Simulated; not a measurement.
With plane-wave PAW PBE+D3(BJ), Sn in the β-Sn type structure (I4_1/amd) relaxes to a = 5.879 Å, c = 3.149 Å.

Electronic character: metallic (no gap).

The bulk modulus is 539 kbar.

Measured, for comparison: B₀ (GPa) 57.0 [temperature not stated; as given in Tao Chen, Fengbo Yuan, Jianchuan Liu et al., Physical Review Materials (2023), arXiv:2209.05059] against 53.9. The calculation is for a static lattice.

The cell was relaxed with PBE+D3(BJ) under the symmetry of its start. The pairwise dispersion correction was not fitted to metals. Axis ratios of metals converge slowly with the k-mesh, so a and c are less sure than the volume. Spin–orbit coupling is left out wherever it is not named.

Potentials: the later of the program's two PAW sets.
